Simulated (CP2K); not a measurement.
**PF3 (phosphorus trifluoride): B3LYP/6-31G(d) (spherical functions)**

Aim: the energy change on altering one bond length of PF3 (phosphorus trifluoride) at B3LYP/6-31G* (spherical functions), from 2 runs. 

Program for the calculation: CP2K 2026.2.

3 further runs of the same task are left out: 3 that didn't finish.

**Experimental background.**

NIST CCCBDB quotes, for the gas: dipole moment 1.03 D.

How close the calculation comes is told below.

## Step 1: Starting point

PF3 has 4 atoms, charge 0, and is taken as a singlet. As SMILES, `FP(F)F`. The coordinates come from a PBE0-D4/def2-TZVP relaxation.

Bond lengths: F1–P2 1.572 Å, P2–F3 1.572 Å, P2–F4 1.572 Å. Angles: F1–P2–F3 97.6°, F1–P2–F4 97.6°, F3–P2–F4 97.6°.

## Step 2: The energy at B3LYP/6-31G(d) (spherical functions)

mol.inp

```
&GLOBAL
   PROJECT mol
   RUN_TYPE ENERGY
   PRINT_LEVEL MEDIUM
&END

&FORCE_EVAL
   METHOD QS
   &DFT
      BASIS_SET_FILE_NAME ./6_31gs.basis
      POTENTIAL_FILE_NAME POTENTIAL
      &QS
         METHOD GAPW
         EPS_DEFAULT 1.0E-10
      &END
      &MGRID
         CUTOFF 280
         REL_CUTOFF 50
         NGRIDS 4
      &END
      &POISSON
         PERIODIC NONE
         POISSON_SOLVER WAVELET
      &END
      &SCF
         SCF_GUESS ATOMIC
         EPS_SCF 1.0E-07
         MAX_SCF 150
         ADDED_MOS 5
         &DIAGONALIZATION
            ALGORITHM STANDARD
         &END
         &MIXING
            METHOD DIRECT_P_MIXING
            ALPHA 0.4
         &END
      &END
      &XC
         &XC_FUNCTIONAL
            &HYB_GGA_XC_B3LYP
            &END
         &END
         &HF
            FRACTION 0.2
            &SCREENING
               EPS_SCHWARZ 1.0E-10
            &END
            &MEMORY
               MAX_MEMORY 1050
            &END
         &END
      &END
      &PRINT
         &MOMENTS
            PERIODIC F
            REFERENCE COM
            MAX_MOMENT 1
         &END
         &MO ON
            ENERGIES T
            OCCUPATION_NUMBERS T
            NDIGITS 6
            &EACH
               QS_SCF 0
            &END
            ADD_LAST NUMERIC
         &END
         &LOWDIN ON
         &END
         &HIRSHFELD OFF
         &END
      &END
   &END
   &SUBSYS
      &CELL
         ABC 11.9 11.9 11.9
         PERIODIC NONE
      &END
      &COORD
         F      0.834400    -0.663200     0.874500
         P     -0.297500     0.314600     0.392300
         F     -1.061900    -0.696500    -0.536900
         F      0.525000     1.045200    -0.730000
      &END
      &TOPOLOGY
         &CENTER_COORDINATES
         &END
      &END
      &KIND F
         BASIS_SET 6-31Gs
         POTENTIAL ALL
         LEBEDEV_GRID 194
         RADIAL_GRID 100
      &END
      &KIND P
         BASIS_SET 6-31Gs
         POTENTIAL ALL
         LEBEDEV_GRID 194
         RADIAL_GRID 100
      &END
   &END
&END
```

The run is started by

```sh
$ OMP_NUM_THREADS=1 cp2k.psmp -i mol.inp > mol.out 2>&1
```

The program printed:

```text
CP2K| version string:                                       CP2K version 2026.2
[...]
 GLOBAL| Method name                                                        CP2K
[...]
 GLOBAL| Run type                                                         ENERGY
[...]
 DFT| Spin restricted Kohn-Sham (RKS) calculation                            RKS
 DFT| Multiplicity                                                             1
[...]
 DFT| Charge                                                                   0
[...]
 FUNCTIONAL| HYB_GGA_XC_B3LYP:
[...]
 QS| Method:                                                                GAPW
[...]
 QS| Density cutoff [a.u.]:                                                140.0
[...]
 QS| Relative density cutoff [a.u.]:                                        25.0
[...]
                             - Atoms:                                          4
[...]
                             - Spherical basis functions:                     60
[...]
 Number of electrons:                                                         42
[...]
     1 P_Mix/Diag. 0.40E+00    5.9     0.26584161      -641.4028310688 -6.41E+02
[...]
    13 DIIS/Diag.  0.11E-06    3.2     0.00000005      -640.9506175067 -9.09E-13
  *** SCF run converged in    13 steps ***
[...]
  Overlap energy of the core charge distribution:               0.00000010096508
  Self energy of the core charge distribution:               -461.29790893607498
  Core Hamiltonian energy:                                   -207.31307492321841
  Hartree energy:                                              60.27328943645520
  Exchange-correlation energy:                                -14.00773402581152
  Hartree-Fock Exchange energy:                               -10.59168518879167
[...]
                     Mulliken Population Analysis
 #  Atom  Element  Kind  Atomic population                           Net charge
       1     F        1          9.348123                             -0.348123
       2     P        2         13.955576                              1.044424
       3     F        1          9.348171                             -0.348171
       4     F        1          9.348130                             -0.348130
 # Total charge                             42.000000                  0.000000
[...]
  Dipole moment [Debye]
    X= -0.4936796E+00 Y=  0.5223109E+00 Z=  0.6514953E+00  Total=      0.9700384
 ENERGY| Total FORCE_EVAL ( QS ) energy [hartree]           -640.950617506735171
[...]
```

Wall time 45 s (1 thread of Arm Neoverse N1, shared host); peak memory 0.77 GiB.

## Step 3: The distorted shape at the same level

run.inp

```
&GLOBAL
  PROJECT run
  RUN_TYPE ENERGY
  PRINT_LEVEL MEDIUM
&END GLOBAL

&FORCE_EVAL
  METHOD Quickstep
  &DFT
    BASIS_SET_FILE_NAME ./6_31gs.basis
    POTENTIAL_FILE_NAME POTENTIAL
    &QS
      METHOD GAPW
      EPS_DEFAULT 1.0E-10
    &END QS
    &MGRID
      CUTOFF 280
      REL_CUTOFF 50
      NGRIDS 4
    &END MGRID
    &POISSON
      PERIODIC NONE
      POISSON_SOLVER WAVELET
    &END POISSON
    &SCF
      SCF_GUESS ATOMIC
      EPS_SCF 1.0E-07
      MAX_SCF 150
      ADDED_MOS 10
      &DIAGONALIZATION
        ALGORITHM STANDARD
      &END DIAGONALIZATION
      &MIXING
        METHOD DIRECT_P_MIXING
        ALPHA 0.4
      &END MIXING
    &END SCF
    &XC
      &XC_FUNCTIONAL
        &HYB_GGA_XC_B3LYP
        &END HYB_GGA_XC_B3LYP
      &END XC_FUNCTIONAL
      &HF
        FRACTION 0.2
        &SCREENING
          EPS_SCHWARZ 1.0E-10
        &END SCREENING
        &MEMORY
          MAX_MEMORY 1050
        &END MEMORY
      &END HF
    &END XC
    &PRINT
      &MOMENTS
        PERIODIC F
        REFERENCE COM
        MAX_MOMENT 1
      &END MOMENTS
      &MO ON
        ENERGIES T
        OCCUPATION_NUMBERS T
        NDIGITS 6
        &EACH
          QS_SCF 0
        &END EACH
        ADD_LAST NUMERIC
      &END MO
      &LOWDIN ON
      &END LOWDIN
      &HIRSHFELD OFF
      &END HIRSHFELD
      &MO_MOLDEN ON
        NDIGITS 8
      &END MO_MOLDEN
    &END PRINT
  &END DFT
  &SUBSYS
    &CELL
      ABC 12.2 12.2 12.2
      PERIODIC NONE
    &END CELL
    &COORD
      F      6.997214     5.079790     7.182840
      P      5.865314     6.057590     6.700640
      F      5.100914     5.046490     5.771440
      F      7.099086     7.153510     5.017160
    &END COORD
    &KIND F
      BASIS_SET 6-31Gs
      POTENTIAL ALL
      LEBEDEV_GRID 194
      RADIAL_GRID 100
    &END KIND
    &KIND P
      BASIS_SET 6-31Gs
      POTENTIAL ALL
      LEBEDEV_GRID 194
      RADIAL_GRID 100
    &END KIND
  &END SUBSYS
&END FORCE_EVAL
```

The run is started by

```sh
$ OMP_NUM_THREADS=1 cp2k.psmp -i run.inp -o run.out
```

The program printed:

```text
CP2K| version string:                                       CP2K version 2026.2
[...]
 GLOBAL| Method name                                                        CP2K
[...]
 GLOBAL| Run type                                                         ENERGY
[...]
 DFT| Spin restricted Kohn-Sham (RKS) calculation                            RKS
 DFT| Multiplicity                                                             1
[...]
 DFT| Charge                                                                   0
[...]
 FUNCTIONAL| HYB_GGA_XC_B3LYP:
[...]
 QS| Method:                                                                GAPW
[...]
 QS| Density cutoff [a.u.]:                                                140.0
[...]
 QS| Relative density cutoff [a.u.]:                                        25.0
[...]
                             - Atoms:                                          4
[...]
                             - Spherical basis functions:                     60
[...]
 Number of electrons:                                                         42
[...]
     1 P_Mix/Diag. 0.40E+00    6.5     0.32626181      -640.9919767309 -6.41E+02
[...]
    18 DIIS/Diag.  0.10E-06    3.7     0.00000003      -640.8435081017 -2.27E-13
  *** SCF run converged in    18 steps ***
[...]
  Overlap energy of the core charge distribution:               0.00000006729461
  Self energy of the core charge distribution:               -461.29790893607498
  Core Hamiltonian energy:                                   -207.80924272366283
  Hartree energy:                                              60.72621049168605
  Exchange-correlation energy:                                -13.93581852104492
  Hartree-Fock Exchange energy:                               -10.54867242368360
[...]
                     Mulliken Population Analysis
 #  Atom  Element  Kind  Atomic population                           Net charge
       1     F        1          9.306892                             -0.306892
       2     P        2         13.948870                              1.051130
       3     F        1          9.306932                             -0.306932
       4     F        1          9.437306                             -0.437306
 # Total charge                             42.000000                 -0.000000
[...]
  Dipole moment [Debye]
    X= -0.2325486E+01 Y= -0.1229707E+01 Z=  0.3153940E+01  Total=      4.1069943
 ENERGY| Total FORCE_EVAL ( QS ) energy [hartree]           -640.843508101672342
[...]
```

Run time: 71 s. Hardware: 1 thread of Arm Neoverse N1, shared host; peak memory 0.86 GiB.

## Step 4: Results

Level: B3LYP/6-31G* (spherical functions).

```
                                                         quantity          value
                                        first shape: total energy  -640.95062 Eh
                                       first shape: dipole moment         0.97 D
                                         first shape: HOMO energy       -8.63 eV
                                         first shape: LUMO energy        0.16 eV
                                       first shape: HOMO–LUMO gap        8.78 eV
                                    distorted shape: total energy  -640.84351 Eh
                                   distorted shape: dipole moment         4.11 D
                                     distorted shape: HOMO energy       -8.04 eV
                                     distorted shape: LUMO energy       -3.38 eV
                                   distorted shape: HOMO–LUMO gap        4.66 eV
energy change with the P2–F4 bond stretched from 1.572 to 2.357 Å       2.915 eV
```

What this shows: With the P2–F4 bond stretched from 1.572 to 2.357 Å the energy rises by 2.91 eV (67 kcal/mol). The first shape isn't relaxed at this level, so the change isn't measured from a minimum. The measured dipole moment is 1.03 D (NIST CCCBDB); the computed value is 0.06 D (6 %) too low.
